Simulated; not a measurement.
# AlHO (singlet): one geometry, many settings at distance Al1–O2 = 2.610 Å, part 3 of 3

Gaussian basis; the settings change from run to run. The steps go on from the part before.

### 6 CCSD(T)/6-31G

The input, in.yaml:

```yaml
crystal:
  periodic: [false, false, false]
  atoms:
    - {symbol: Al, position_ang: [0.000000, 0.000000, 0.347222]}
    - {symbol: O, position_ang: [0.000000, 0.000000, -2.262778]}
    - {symbol: H, position_ang: [0.000000, 0.000000, 1.915557]}
basis:
  gaussian: {orbitals: 6-31G}
magnetization: {spin_polarized: true, initial_magnetization: 0}
hamiltonian: {xc: {name: r2SCAN}}
correlation: {method: ccsd_t, electrons: outside_noble_gas, diis_vectors: 1}
```

Command:

```sh
dft run in.yaml --threads 1 --pin off --events-out ev --progress --plain --max-ram 2393MiB
```

Log:

```text
Functional definition: r2SCAN
  name "r2SCAN"
  cite "Furness, Kaplan, Ning, Perdew & Sun, J. Phys. Chem. Lett. 11, 8208 (2020) doi:10.1021/acs.jpclett.0c02405"
  cite "Furness, Kaplan, Ning, Perdew & Sun, J. Phys. Chem. Lett. 11, 9248 (2020) doi:10.1021/acs.jpclett.0c03077"
  parent r2scan
  parameter k0 = 0.174
  parameter k1 = 0.065
  parameter a1 = 4.9479
  exchange = r2scan_x(k0 = k0, k1 = k1, a1 = a1)
  correlation = r2scan_c
245 factors; integrals over basis functions are off by at most 1.9e-4 eV
mean field evaluation 1: about -8630.6677 eV, gradient 5.7e1 eV
mean field evaluation 2: about -8630.6671 eV, gradient 5.7e1 eV
mean field evaluation 4: about -8505.1417 eV, gradient 1.0e2 eV
mean field evaluation 8: about -8651.0925 eV, gradient 6.4e0 eV
mean field evaluation 16: about -8651.5188 eV, gradient 7.4e-7 eV
mean field evaluation 32: about -8651.8374 eV, gradient 2.4e0 eV
mean field evaluation 64: about -8651.5149 eV, gradient 3.7e-1 eV
mean field evaluation 96: about -8649.3832 eV, gradient 4.0e0 eV
mean field evaluation 128: about -8651.6856 eV, gradient 5.7e-6 eV
mean field evaluation 160: about -8651.6856 eV, gradient 2.2e-5 eV
mean field evaluation 192: about -8651.8165 eV, gradient 3.9e-1 eV
mean field evaluation 224: about -8650.9474 eV, gradient 4.2e-6 eV
mean field evaluation 256: about -8651.8688 eV, gradient 2.7e-1 eV
mean field evaluation 288: about -8647.7418 eV, gradient 2.5e0 eV
mean field evaluation 320: about -8651.7698 eV, gradient 9.9e-1 eV
mean field evaluation 352: about -8651.8822 eV, gradient 2.6e-1 eV
mean field evaluation 384: about -8606.8748 eV, gradient 4.4e1 eV
mean field -8651.88867674 eV, -317.9510444095 hartree, gradient 1.2e-6 eV, S^2 0.802853; 24 other end points of the search recorded, 0 dependent functions left out
6 core orbitals not correlated: weight in the atoms' cores, before any rotation towards them, 1.000 or more for the frozen orbitals, at most 0.000 for the correlated occupied ones
reference -8628.74274024 eV, -317.1004469321 hartree; 5, 5 occupied and 13, 13 virtual orbitals, 245 factors
second order -4.88492575 eV of doubles, -0.70893060 eV of singles
cycle   1  -4.17610074 eV  change     1.3e0 eV  update   2.2e-1
cycle   2  -4.90387531 eV  change   -7.3e-1 eV  update   1.3e-1
cycle   3  -4.99039838 eV  change   -8.7e-2 eV  update   3.6e-2
cycle   4  -5.04182612 eV  change   -5.1e-2 eV  update   2.7e-2
cycle   5  -5.07649253 eV  change   -3.5e-2 eV  update   2.1e-2
cycle   6  -5.09143837 eV  change   -1.5e-2 eV  update   1.6e-2
cycle   7  -5.09704557 eV  change   -5.6e-3 eV  update   1.4e-2
cycle   8  -5.11386675 eV  change   -1.7e-2 eV  update   1.2e-2
cycle   9  -5.11639320 eV  change   -2.5e-3 eV  update   1.0e-2
cycle  10  -5.12949780 eV  change   -1.3e-2 eV  update   7.9e-3
cycle  11  -5.12782985 eV  change    1.7e-3 eV  update   7.3e-3
cycle  12  -5.13633049 eV  change   -8.5e-3 eV  update   6.0e-3
cycle  13  -5.13575600 eV  change    5.7e-4 eV  update   5.5e-3
cycle  14  -5.14392876 eV  change   -8.2e-3 eV  update   4.2e-3
cycle  15  -5.14194234 eV  change    2.0e-3 eV  update   4.0e-3
cycle  16  -5.14628581 eV  change   -4.3e-3 eV  update   3.3e-3
cycle  17  -5.14564768 eV  change    6.4e-4 eV  update   3.1e-3
cycle  18  -5.15044802 eV  change   -4.8e-3 eV  update   2.4e-3
cycle  19  -5.14906035 eV  change    1.4e-3 eV  update   2.3e-3
cycle  20  -5.15135117 eV  change   -2.3e-3 eV  update   1.9e-3
cycle  21  -5.15095823 eV  change    3.9e-4 eV  update   1.7e-3
cycle  22  -5.15371478 eV  change   -2.8e-3 eV  update   1.4e-3
cycle  23  -5.15286227 eV  change    8.5e-4 eV  update   1.3e-3
cycle  24  -5.15411202 eV  change   -1.2e-3 eV  update   1.1e-3
cycle  25  -5.15391112 eV  change    2.0e-4 eV  update   1.0e-3
cycle  26  -5.15548285 eV  change   -1.6e-3 eV  update   8.3e-4
cycle  27  -5.15498526 eV  change    5.0e-4 eV  update   7.8e-4
cycle  28  -5.15569271 eV  change   -7.1e-4 eV  update   6.7e-4
cycle  29  -5.15560441 eV  change    8.8e-5 eV  update   6.2e-4
cycle  30  -5.15650884 eV  change   -9.0e-4 eV  update   5.3e-4
cycle  31  -5.15622302 eV  change    2.9e-4 eV  update   4.9e-4
cycle  32  -5.15664310 eV  change   -4.2e-4 eV  update   4.4e-4
cycle  33  -5.15661042 eV  change    3.3e-5 eV  update   4.2e-4
cycle  34  -5.15714801 eV  change   -5.4e-4 eV  update   3.7e-4
cycle  35  -5.15698058 eV  change    1.7e-4 eV  update   3.5e-4
cycle  36  -5.15724499 eV  change   -2.6e-4 eV  update   3.3e-4
cycle  37  -5.15723340 eV  change    1.2e-5 eV  update   3.1e-4
cycle  38  -5.15757145 eV  change   -3.4e-4 eV  update   2.9e-4
cycle  39  -5.15746765 eV  change    1.0e-4 eV  update   2.7e-4
cycle  40  -5.15764999 eV  change   -1.8e-4 eV  update   2.6e-4
cycle  41  -5.15763851 eV  change    1.1e-5 eV  update   2.5e-4
cycle  42  -5.15786443 eV  change   -2.3e-4 eV  update   2.4e-4
cycle  43  -5.15779612 eV  change    6.8e-5 eV  update   2.3e-4
cycle  44  -5.15793769 eV  change   -1.4e-4 eV  update   2.2e-4
cycle  45  -5.15792007 eV  change    1.8e-5 eV  update   2.1e-4
cycle  46  -5.15807625 eV  change   -1.6e-4 eV  update   2.1e-4
cycle  47  -5.15803032 eV  change    4.6e-5 eV  update   2.0e-4
cycle  48  -5.15815384 eV  change   -1.2e-4 eV  update   1.9e-4
cycle  49  -5.15812837 eV  change    2.5e-5 eV  update   1.8e-4
cycle  50  -5.15823658 eV  change   -1.1e-4 eV  update   1.8e-4
cycle  51  -5.15820785 eV  change    2.9e-5 eV  update   1.7e-4
cycle  52  -5.15832267 eV  change   -1.1e-4 eV  update   1.7e-4
cycle  53  -5.15828832 eV  change    3.4e-5 eV  update   1.6e-4
cycle  54  -5.15836776 eV  change   -7.9e-5 eV  update   1.6e-4
cycle  55  -5.15834862 eV  change    1.9e-5 eV  update   1.5e-4
cycle  56  -5.15845556 eV  change   -1.1e-4 eV  update   1.5e-4
cycle  57  -5.15841446 eV  change    4.1e-5 eV  update   1.4e-4
cycle  58  -5.15848122 eV  change   -6.7e-5 eV  update   1.4e-4
cycle  59  -5.15846588 eV  change    1.5e-5 eV  update   1.4e-4
cycle  60  -5.15855889 eV  change   -9.3e-5 eV  update   1.3e-4
cycle  61  -5.15851831 eV  change    4.1e-5 eV  update   1.3e-4
cycle  62  -5.15858200 eV  change   -6.4e-5 eV  update   1.2e-4
cycle  63  -5.15856588 eV  change    1.6e-5 eV  update   1.2e-4
cycle  64  -5.15863997 eV  change   -7.4e-5 eV  update   1.2e-4
cycle  65  -5.15860761 eV  change    3.2e-5 eV  update   1.1e-4
cycle  66  -5.15867082 eV  change   -6.3e-5 eV  update   1.1e-4
cycle  67  -5.15865176 eV  change    1.9e-5 eV  update   1.1e-4
cycle  68  -5.15870644 eV  change   -5.5e-5 eV  update   1.0e-4
cycle  69  -5.15868477 eV  change    2.2e-5 eV  update   1.0e-4
cycle  70  -5.15874758 eV  change   -6.3e-5 eV  update   9.8e-5
cycle  71  -5.15872416 eV  change    2.3e-5 eV  update   9.4e-5
cycle  72  -5.15876702 eV  change   -4.3e-5 eV  update   9.3e-5
cycle  73  -5.15875260 eV  change    1.4e-5 eV  update   8.9e-5
cycle  74  -5.15881184 eV  change   -5.9e-5 eV  update   8.8e-5
cycle  75  -5.15878560 eV  change    2.6e-5 eV  update   8.3e-5
cycle  76  -5.15882416 eV  change   -3.9e-5 eV  update   8.2e-5
cycle  77  -5.15881287 eV  change    1.1e-5 eV  update   7.9e-5
cycle  78  -5.15886382 eV  change   -5.1e-5 eV  update   7.8e-5
cycle  79  -5.15883957 eV  change    2.4e-5 eV  update   7.4e-5
cycle  80  -5.15887728 eV  change   -3.8e-5 eV  update   7.3e-5
cycle  81  -5.15886614 eV  change    1.1e-5 eV  update   7.0e-5
cycle  82  -5.15890591 eV  change   -4.0e-5 eV  update   6.9e-5
cycle  83  -5.15888781 eV  change    1.8e-5 eV  update   6.6e-5
cycle  84  -5.15892524 eV  change   -3.7e-5 eV  update   6.5e-5
cycle  85  -5.15891222 eV  change    1.3e-5 eV  update   6.2e-5
cycle  86  -5.15894260 eV  change   -3.0e-5 eV  update   6.1e-5
cycle  87  -5.15893003 eV  change    1.3e-5 eV  update   5.9e-5
cycle  88  -5.15896696 eV  change   -3.7e-5 eV  update   5.8e-5
cycle  89  -5.15895191 eV  change    1.5e-5 eV  update   5.5e-5
cycle  90  -5.15897683 eV  change   -2.5e-5 eV  update   5.4e-5
cycle  91  -5.15896811 eV  change    8.7e-6 eV  update   5.2e-5
cycle  92  -5.15900186 eV  change   -3.4e-5 eV  update   5.1e-5
cycle  93  -5.15898672 eV  change    1.5e-5 eV  update   4.9e-5
cycle  94  -5.15900934 eV  change   -2.3e-5 eV  update   4.8e-5
cycle  95  -5.15900187 eV  change    7.5e-6 eV  update   4.6e-5
cycle  96  -5.15903082 eV  change   -2.9e-5 eV  update   4.6e-5
cycle  97  -5.15901720 eV  change    1.4e-5 eV  update   4.3e-5
cycle  98  -5.15903939 eV  change   -2.2e-5 eV  update   4.3e-5
cycle  99  -5.15903247 eV  change    6.9e-6 eV  update   4.1e-5
cycle 100  -5.15905563 eV  change   -2.3e-5 eV  update   4.1e-5
cycle 101  -5.15904472 eV  change    1.1e-5 eV  update   3.9e-5
cycle 102  -5.15906672 eV  change   -2.2e-5 eV  update   3.8e-5
cycle 103  -5.15905891 eV  change    7.8e-6 eV  update   3.6e-5
cycle 104  -5.15907677 eV  change   -1.8e-5 eV  update   3.6e-5
cycle 105  -5.15906940 eV  change    7.4e-6 eV  update   3.4e-5
cycle 106  -5.15909100 eV  change   -2.2e-5 eV  update   3.4e-5
cycle 107  -5.15908187 eV  change    9.1e-6 eV  update   3.2e-5
cycle 108  -5.15909628 eV  change   -1.4e-5 eV  update   3.2e-5
cycle 109  -5.15909132 eV  change    5.0e-6 eV  update   3.1e-5
cycle 110  -5.15911123 eV  change   -2.0e-5 eV  update   3.0e-5
cycle 111  -5.15910222 eV  change    9.0e-6 eV  update   2.9e-5
cycle 112  -5.15911561 eV  change   -1.3e-5 eV  update   2.8e-5
cycle 113  -5.15911115 eV  change    4.5e-6 eV  update   2.7e-5
cycle 114  -5.15912824 eV  change   -1.7e-5 eV  update   2.7e-5
cycle 115  -5.15911988 eV  change    8.4e-6 eV  update   2.5e-5
cycle 116  -5.15913362 eV  change   -1.4e-5 eV  update   2.5e-5
cycle 117  -5.15912917 eV  change    4.5e-6 eV  update   2.4e-5
cycle 118  -5.15914182 eV  change   -1.3e-5 eV  update   2.4e-5
cycle 119  -5.15913597 eV  change    5.9e-6 eV  update   2.3e-5
cycle 120  -5.15914982 eV  change   -1.4e-5 eV  update   2.2e-5
cycle 121  -5.15914454 eV  change    5.3e-6 eV  update   2.1e-5
cycle 122  -5.15915439 eV  change   -9.8e-6 eV  update   2.1e-5
cycle 123  -5.15915036 eV  change    4.0e-6 eV  update   2.0e-5
cycle 124  -5.15916397 eV  change   -1.4e-5 eV  update   2.0e-5
cycle 125  -5.15915801 eV  change    6.0e-6 eV  update   1.9e-5
cycle 126  -5.15916647 eV  change   -8.5e-6 eV  update   1.9e-5
cycle 127  -5.15916387 eV  change    2.6e-6 eV  update   1.8e-5
cycle 128  -5.15917627 eV  change   -1.2e-5 eV  update   1.8e-5
cycle 129  -5.15917012 eV  change    6.1e-6 eV  update   1.7e-5
cycle 130  -5.15917826 eV  change   -8.1e-6 eV  update   1.7e-5
cycle 131  -5.15917615 eV  change    2.1e-6 eV  update   1.6e-5
cycle 132  -5.15918578 eV  change   -9.6e-6 eV  update   1.6e-5
cycle 133  -5.15918096 eV  change    4.8e-6 eV  update   1.5e-5
cycle 134  -5.15918887 eV  change   -7.9e-6 eV  update   1.5e-5
cycle 135  -5.15918633 eV  change    2.5e-6 eV  update   1.4e-5
cycle 136  -5.15919368 eV  change   -7.4e-6 eV  update   1.4e-5
cycle 137  -5.15919054 eV  change    3.1e-6 eV  update   1.3e-5
cycle 138  -5.15919821 eV  change   -7.7e-6 eV  update   1.3e-5
cycle 139  -5.15919527 eV  change    2.9e-6 eV  update   1.2e-5
cycle 140  -5.15920101 eV  change   -5.7e-6 eV  update   1.2e-5
cycle 141  -5.15919869 eV  change    2.3e-6 eV  update   1.2e-5
perturbative correction -0.36716700 eV, -0.0134931385 hartree
WARN: the results are in doubt because among natural orbitals full CI differs from the method by -0.282 eV
Total energy: -8634.26910594 eV, -317.3035371254 hartree
In doubt: among natural orbitals full CI differs from the method by -0.282 eV
```

It took 28 s on 1 thread of Arm Neoverse V1, shared host.

From the report: ⟨S²⟩ of the determinant 0.803 (pure singlet: 0.00); correlation -5.5264 eV; T1 0.019; largest double amplitude 0.14. The determinant is far from a pure spin state, so its energy mixes those of several spin states (harmless only where they are near-degenerate, as at dissociation). The orbitals are Kohn-Sham ones, so correlation energy and T1 don't compare with those on Hartree-Fock orbitals. Mind the lines of doubt at the end of the log.

### 7 All runs side by side

Where basis and cores are those of an earlier FCI/6-31G run (-8634.5868 eV), and the state is the same kind, the miss against it is given. † marks a result that the program doubts.

```tsv
level	correlated	functions	energy (eV)	from FCI (meV)	time
NEVPT2(2,8)/6-31G †	all	24	-8633.1704		5.5 s
MP2 on UHF/6-31++G**	outside noble gas	48	-8635.1398		3.8 s
MRCISD+Q(4,3)/6-31G (lowest root of an average)	outside noble gas	24	-8634.3543		3.3 s
BCCD on RHF/6-31G* †	outside noble gas	36	-8635.7721		3.1 s
CCSD(T)/6-31G (on r2SCAN orbitals) †	outside noble gas	24	-8634.2691	317.7	28 s
```

### 8 Results

The summary covers parts 1 to 3.

| quantity | value |
| --- | --- |
| runs | 5 |
| quickest | BCCD on RHF/6-31G* †, 3.1 s |
| slowest | CCSD(T)/6-31G (on r2SCAN orbitals) †, 28 s |

**Reading.** Total energies in different bases, with other cores or another treatment of relativity can't be set against each other. CCSD(T)/6-31G (on r2SCAN orbitals) † took 9 times as long as BCCD on RHF/6-31G* †; the jobs differ in more than the method. Cores frozen from Kohn-Sham orbitals shift the total energy.
